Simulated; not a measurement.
# Computed properties of BAs

BAs:
```yaml
crystal:
  lattice:
    - [0.00000, 2.39188, 2.39188]
    - [2.39188, 0.00000, 2.39188]
    - [2.39188, 2.39188, 0.00000]
  atoms:
    - { symbol: B, position: [0.25000, 0.25000, 0.25000] }
    - { symbol: As, position: [0.50000, 0.50000, 0.50000] }
```

Space group F-43m (No. 216), zinc blende; conventional cell a = 4.7838 Å, b = 4.7838 Å, c = 4.7838 Å, α = 90.00°, β = 90.00°, γ = 90.00°.

Method: DFT-r²SCAN with PAW potentials. The cell and atoms are relaxed at this level. Other levels are named where they apply.

Cell and energy:

- Volume per atom: 13.68 Å³
- Density: 5.20 g/cm³

Electronic structure:

- Band gap: 1.37 eV (indirect)
- Valence-band maximum: at Γ
- Conduction-band minimum: on the Γ–X line, 79 % of the way from Γ (6 equivalent valleys)
- Smallest direct gap on the standard path: 3.44 eV
- Electron effective mass: 0.21, 0.21, 1.1 mₑ (principal values)
- Hole effective mass, band 1 of 3 at the edge: 0.22 along [100], 1.7 along [110], 0.53 along [111] (mₑ)
- Hole effective mass, band 2 of 3 at the edge: 0.22 along [100], 0.22 along [110], 0.53 along [111] (mₑ)
- Hole effective mass, band 3 of 3 at the edge: 0.21 along [100], 0.11 along [110], 0.099 along [111] (mₑ)

Mechanics:

* **Bulk modulus (Birch–Murnaghan fit)**: 1410 kbar
* **Pressure derivative B′**: 4.1
* **Elastic constants (relaxed ions, GPa)**: C11 = 290, C12 = 66.7, C44 = 157
* **Mechanical stability**: stable (all eigenvalues of C positive)
* **Hill bulk and shear moduli**: 141 and 137 GPa
* **Young's modulus**: 311 GPa
* **Poisson's ratio**: 0.13
* **Debye temperature from the elastic constants**: 701 K
* **Piezoelectric stress constants (proper, relaxed ions, C/m²)**: e14 = e25 = e36 = -0.19

Measured values beside these (the calculation is for a static lattice, so differences also hold thermal and zero-point effects unless the basis says static lattice):

```tsv
quantity	measured	r²SCAN	basis and source
gap (eV)	1.82	1.37 (no spin–orbit coupling)	indirect, absorption edge; room temperature; sources disagree; as given in Joon Sang Kang, Man Li, Huan Wu et al., Applied Physics Letters (2019), arXiv:1911.11281
a (Å)	4.777	4.784	room temperature; as given in M J Lucero, T M Henderson, G E Scuseria, Journal of Physics Condensed Matter (2012), arXiv:1111.4515
B₀ (GPa)	142	141	temperature not stated; as given in PMC11618452 (zinc blende boron arsenide), quoting Tian et al.
C11 (GPa)	285	290	room temperature; as given in Joon Sang Kang, Man Li, Huan Wu et al., Applied Physics Letters (2019), arXiv:1911.11281
C12 (GPa)	79.5	66.7	room temperature; as given in Joon Sang Kang, Man Li, Huan Wu et al., Applied Physics Letters (2019), arXiv:1911.11281
C44 (GPa)	149	157	room temperature; sources disagree; as given in Joon Sang Kang, Man Li, Huan Wu et al., Applied Physics Letters (2019), arXiv:1911.11281
```

The cell was relaxed with r²SCAN under the symmetry of its start. The volume moved by 18 % from the start of the relaxation. Signs of piezoelectric constants follow the polarity of the cell as given. Spin–orbit coupling is left out wherever it is not named.

Potentials: the later of the program's two PAW sets.
